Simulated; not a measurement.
B20 (FeSi-type) FeSi was calculated with PBE0 (PAW).

Total energies, extrapolated to zero smearing (they compare only within this program, potentials and cutoff):

bcc Fe is ferromagnetic. FeSi was run without magnetic moments, as the real compound has no magnetic order; a magnetic state, which PBE0 may put lower, was not tried.

```tsv
system	energy (eV/atom)
B20 (FeSi-type) FeSi, relaxed	-2557.8809
bcc Fe	-4479.1996
diamond-structure Si	-636.4635
```

### Question
Work out the formation enthalpy per atom.

### Answer
ΔH_f ≈ ΔE = -2557.8809 − [1 × (-4479.1996) + 1 × (-636.4635)]/2 = -0.049 eV/atom (0 K, no vibrations). The reference value is -0.400 ± 0.02 eV/atom (measured, 298 K, copied from a table, unchecked, no zero-point or thermal correction; as tabulated in Wang et al. (2021), doi:10.1038/s41598-021-94550-5), a difference of +0.351 eV/atom.

The PAW data were made under PBE.

The program is a code for electronic structure.
